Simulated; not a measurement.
**H2O (triplet): correlated methods under varied settings at distance H1–H2 along a hydrogen transfer = 0.745 Å**

Aim: run H2O (triplet) at one geometry under a spread of methods and options, and see what each costs and gives.

The runs use an electronic-structure code, Gaussian basis; the settings change from run to run.

7 further runs of the same task are left out: 1 for a mislabelled method, 6 that didn't finish.

## (1) The system

The geometry derives from fragments relaxed apart (PBE0/def2-TZVP) and kept rigid, so it is no stationary point. A hydrogen atom is moved between rigid fragments.

3 atoms, charge 0, spin multiplicity 3.

Atoms are counted from 1 here; the program's logs count them from 0.

Bond lengths: H1–H2 0.745 Å, H2–O3 1.221 Å. Angles: H1–H2–O3 180.0°.

## (2) MRCISD+Q(relaxed)(2,3)/6-31G

in.yaml

```yaml
crystal:
  periodic: [false, false, false]
  atoms:
    - {symbol: H, position_ang: [0.000000, 0.000000, -0.903667]}
    - {symbol: H, position_ang: [0.000000, 0.000000, -0.158667]}
    - {symbol: O, position_ang: [0.000000, 0.000000, 1.062333]}
basis:
  gaussian: {orbitals: 6-31G}
magnetization: {spin_polarized: false, initial_magnetization: 2}
correlation: {method: fic_mrcisd_q_relaxed, electrons: outside_noble_gas, active_space: {window: {electrons: 2, orbitals: 3}, states: [{multiplicity: 3, weights: [1, 1]}]}}
```

On the command line:

```
$ dft run in.yaml --threads 1 --pin off --events-out ev --progress --plain --max-ram 2393MiB
```

Standard output (excerpt; [...] marks lines left out):

```text
Functional definition: HF
  name "HF"
  cite "Fock, Z. Phys. 61, 126 (1930) doi:10.1007/BF01340294"
  parent pbe
[...]
209 factors; integrals over basis functions are off by at most 4.0e-8 eV
[...]
mean field -2063.69627100 eV, -75.8394391358 hartree, gradient 2.5e-6 eV, S^2 2.000000; 9 other end points of the search recorded, 0 dependent functions left out
reference -2063.69627100 eV, -75.8394391358 hartree; 6, 4 occupied and 7, 9 virtual orbitals, 209 factors
state -2063.16111812 eV, -75.8197726300 hartree
state -2049.13643712 eV, -75.3043751095 hartree
contracted CI cycle   1: correlation 0.00000000 eV, 0.0000000000 hartree, residual 1.57e1 eV
contracted CI cycle   2: correlation -3.02874796 eV, -0.1113044346 hartree, residual 3.01e0 eV
contracted CI cycle   3: correlation -3.17398526 eV, -0.1166418070 hartree, residual 6.47e-1 eV
contracted CI cycle   4: correlation -3.18363668 eV, -0.1169964900 hartree, residual 2.14e-1 eV
contracted CI cycle   5: correlation -3.18482604 eV, -0.1170401982 hartree, residual 9.03e-2 eV
contracted CI cycle   6: correlation -3.18499758 eV, -0.1170465022 hartree, residual 2.62e-2 eV
contracted CI cycle   7: correlation -3.18501140 eV, -0.1170470101 hartree, residual 7.19e-3 eV
contracted CI cycle   8: correlation -3.18501239 eV, -0.1170470464 hartree, residual 2.05e-3 eV
contracted CI cycle   9: correlation -3.18501247 eV, -0.1170470494 hartree, residual 5.20e-4 eV
[...]
contracted CI cycle  20: correlation -3.24853931 eV, -0.1193816175 hartree, residual 1.11e-2 eV
contracted CI cycle  21: correlation -3.24854757 eV, -0.1193819214 hartree, residual 2.96e-2 eV
contracted CI cycle  22: correlation -3.24854401 eV, -0.1193817903 hartree, residual 4.09e-3 eV
contracted CI cycle  23: correlation -3.24854527 eV, -0.1193818366 hartree, residual 1.29e-2 eV
contracted CI cycle  24: correlation -3.24854376 eV, -0.1193817814 hartree, residual 3.83e-3 eV
contracted CI cycle  25: correlation -3.24854412 eV, -0.1193817943 hartree, residual 1.59e-3 eV
contracted CI cycle  26: correlation -3.24854415 eV, -0.1193817955 hartree, residual 7.09e-4 eV
contracted CI cycle  27: correlation -3.24854416 eV, -0.1193817961 hartree, residual 6.83e-4 eV
contracted CI cycle  28: correlation -3.24854416 eV, -0.1193817960 hartree, residual 4.72e-4 eV
contracted CI cycle  29: correlation -3.24854416 eV, -0.1193817958 hartree, residual 3.55e-4 eV
contracted CI cycle  30: correlation -3.24854416 eV, -0.1193817959 hartree, residual 1.82e-4 eV
contracted CI cycle  31: correlation -3.24854416 eV, -0.1193817959 hartree, residual 6.30e-5 eV
contracted CI cycle  32: correlation -3.24854416 eV, -0.1193817959 hartree, residual 5.61e-5 eV
contracted CI cycle  33: correlation -3.24854416 eV, -0.1193817959 hartree, residual 6.86e-5 eV
contracted CI cycle  34: correlation -3.24854416 eV, -0.1193817959 hartree, residual 5.10e-5 eV
contracted CI cycle  35: correlation -3.24854416 eV, -0.1193817959 hartree, residual 1.44e-5 eV
state -2049.13643712 eV, -75.3043751095 hartree; corrected -2053.47807617 eV, -75.4639274017 hartree
Total energy: -2060.00402615 eV, -75.7037516400 hartree
```

Wall time 0.96 s (1 thread of Arm Neoverse N1, shared host).

From the report: 4 determinants; active occupations (of the averaged states) 1.00, 0.50, 0.50.

## (3) CCSDT on UHF/6-31G

in.yaml

```yaml
crystal:
  periodic: [false, false, false]
  atoms:
    - {symbol: H, position_ang: [0.000000, 0.000000, -0.903667]}
    - {symbol: H, position_ang: [0.000000, 0.000000, -0.158667]}
    - {symbol: O, position_ang: [0.000000, 0.000000, 1.062333]}
basis:
  gaussian: {orbitals: 6-31G}
magnetization: {spin_polarized: true, initial_magnetization: 2}
hamiltonian: {pseudopotentials: {relativity: scalar}}
correlation: {method: ccsdt, electrons: outside_noble_gas}
accuracy: high
output: {forces: true}
```

The command is unchanged.

Standard output (excerpt; [...] marks lines left out):

```text
Functional definition: HF
  name "HF"
  cite "Fock, Z. Phys. 61, 126 (1930) doi:10.1007/BF01340294"
  parent pbe
[...]
223 factors; integrals over basis functions are off by at most 4.8e-9 eV
[...]
mean field -2065.27848072 eV, -75.8975842706 hartree, gradient 1.7e-8 eV, S^2 2.025167; 8 other end points of the search recorded, 0 dependent functions left out
determinant -2065.27848072 eV, -75.8975842706 hartree, with singles and doubles -2067.82225624 eV, -75.9910662964 hartree
determinant -2064.16130773 eV, -75.8565289204 hartree, with singles and doubles -2066.33962683 eV, -75.9365806708 hartree
1 core orbitals not correlated: weight in the atoms' cores, before any rotation towards them, 1.000 or more for the frozen orbitals, at most 0.000 for the correlated occupied ones
reference -2065.27848072 eV, -75.8975842706 hartree; 5, 3 occupied and 7, 9 virtual orbitals, 223 factors
second order -2.09180588 eV of doubles, -0.00000000 eV of singles
cycle   1  -2.35829448 eV  change   -2.7e-1 eV  update   4.5e-2
[...]
cycle  20  -2.56881446 eV  change   5.3e-10 eV  update  8.6e-10
[...]
Total energy: -2067.84729518 eV, -75.9919864606 hartree
Relativity: scalar
Atom 0 at     0.000000     0.000000    -0.903667 Å, force    -0.000000    -0.000000    -2.792893 eV/Å
Atom 1 at     0.000000     0.000000    -0.158667 Å, force     0.000000    -0.000000    -0.391887 eV/Å
Atom 2 at     0.000000     0.000000     1.062333 Å, force    -0.000000     0.000000     3.184780 eV/Å
Dipole moment:     0.000000    -0.000000    -0.158055 e Å
```

It took 2 s on 1 thread of Arm Neoverse N1, shared host.

From the report: ⟨S²⟩ of the determinant 2.025 (pure triplet: 2.00); correlation -2.5688 eV; T1 0.019; largest double amplitude 0.07.

## (4) NEVPT4(SD)(4,6)/6-31G

in.yaml

```yaml
crystal:
  periodic: [false, false, false]
  atoms:
    - {symbol: H, position_ang: [0.000000, 0.000000, -0.903667]}
    - {symbol: H, position_ang: [0.000000, 0.000000, -0.158667]}
    - {symbol: O, position_ang: [0.000000, 0.000000, 1.062333]}
basis:
  gaussian: {orbitals: 6-31G}
magnetization: {spin_polarized: false, initial_magnetization: 2}
correlation: {method: fic_nevpt4_sd, electrons: outside_noble_gas, active_space: {window: {electrons: 4, orbitals: 6}}}
```

The command is unchanged.

Standard output (excerpt; [...] marks lines left out):

```text
Functional definition: HF
  name "HF"
  cite "Fock, Z. Phys. 61, 126 (1930) doi:10.1007/BF01340294"
  parent pbe
[...]
139 factors; integrals over basis functions are off by at most 1.1e-3 eV
[...]
mean field -2063.69621535 eV, -75.8394370906 hartree, gradient 2.5e-6 eV, S^2 2.000000; 9 other end points of the search recorded, 0 dependent functions left out
reference -2063.69621535 eV, -75.8394370906 hartree; 6, 4 occupied and 7, 9 virtual orbitals, 139 factors
state -2064.64034127 eV, -75.8741330783 hartree
state -2064.64034127 eV, -75.8741330783 hartree; corrected -2066.46655219 eV, -75.9412450915 hartree
state -2064.54432883 eV, -75.8706046862 hartree
state -2064.54432883 eV, -75.8706046862 hartree; corrected -2066.39520018 eV, -75.9386229536 hartree
state -2064.64034127 eV, -75.8741330783 hartree; corrected -2066.46655219 eV, -75.9412450915 hartree
Total energy: -2066.46655219 eV, -75.9412450915 hartree
```

Run time: 2.1 s. Hardware: 1 thread of Arm Neoverse N1, shared host.

From the report: 112 determinants; active occupations 1.97, 1.00, 1.00, 0.03, 0.00, 0.00.

## (5) CCSD(T)/6-31G

in.yaml, as its differences from that of step 4:

```diff
@@ -9,2 +9,4 @@
 magnetization: {spin_polarized: false, initial_magnetization: 2}
-correlation: {method: fic_nevpt4_sd, electrons: outside_noble_gas, active_space: {window: {electrons: 4, orbitals: 6}}}
+hamiltonian: {xc: {name: r2SCAN}}
+correlation: {method: ccsd_t, electrons: outside_noble_gas, diis_vectors: 1}
+accuracy: high
```

The command is unchanged.

Standard output (excerpt; [...] marks lines left out):

```text
Functional definition: r2SCAN
  name "r2SCAN"
  cite "Furness, Kaplan, Ning, Perdew & Sun, J. Phys. Chem. Lett. 11, 8208 (2020) doi:10.1021/acs.jpclett.0c02405"
  cite "Furness, Kaplan, Ning, Perdew & Sun, J. Phys. Chem. Lett. 11, 9248 (2020) doi:10.1021/acs.jpclett.0c03077"
  parent r2scan
[...]
223 factors; integrals over basis functions are off by at most 4.3e-9 eV
[...]
mean field -2072.49026287 eV, -76.1626123762 hartree, gradient 9.0e-9 eV, S^2 2.000000; 2 other end points of the search recorded, 0 dependent functions left out
[...]
1 core orbitals not correlated: weight in the atoms' cores, before any rotation towards them, 1.000 or more for the frozen orbitals, at most 0.000 for the correlated occupied ones
reference -2063.40285245 eV, -75.8286562027 hartree; 5, 3 occupied and 7, 9 virtual orbitals, 223 factors
second order -2.47467659 eV of doubles, -0.29126173 eV of singles
cycle   1  -2.93987954 eV  change   -1.7e-1 eV  update   3.4e-2
[...]
cycle  23  -3.06213009 eV  change  -1.0e-10 eV  update  6.4e-10
perturbative correction -0.02762170 eV, -0.0010150789 hartree
Total energy: -2066.49260424 eV, -75.9422024869 hartree
```

It took 5.5 s on 1 thread of Arm Neoverse N1, shared host.

From the report: correlation -3.0898 eV; T1 0.024; largest double amplitude 0.07. The orbitals are Kohn-Sham ones, so correlation energy and T1 don't compare with those on Hartree-Fock orbitals.

## (6) All runs side by side

Where basis and cores are those of an earlier FCI/6-31G run (-2066.5142 eV), and the state is the same kind, the miss against it is given.

```
                                                level         correlated  functions  energy (eV)  from FCI (meV)    time
MRCISD+Q(relaxed)(2,3)/6-31G (mean of several states)  outside noble gas         13   -2060.0040                  0.96 s
                  CCSDT on UHF/6-31G (relativity set)  outside noble gas         13   -2067.8473                     2 s
                                NEVPT4(SD)(4,6)/6-31G  outside noble gas         13   -2066.4666            47.6   2.1 s
                   CCSD(T)/6-31G (on r2SCAN orbitals)  outside noble gas         13   -2066.4926            21.6   5.5 s
```

## (7) Outcome

| quantity | value |
| --- | --- |
| runs | 4 |
| quickest | MRCISD+Q(relaxed)(2,3)/6-31G (mean of several states), 0.96 s |
| slowest | CCSD(T)/6-31G (on r2SCAN orbitals), 5.5 s |

Total energies in different bases, with other cores or another treatment of relativity can't be set against each other. CCSD(T)/6-31G (on r2SCAN orbitals) took 6 times as long as MRCISD+Q(relaxed)(2,3)/6-31G (mean of several states); the jobs differ in more than the method. Among the correlated runs with a miss given, it spans +22 to +48 meV. Cores frozen from Kohn-Sham orbitals shift the total energy.
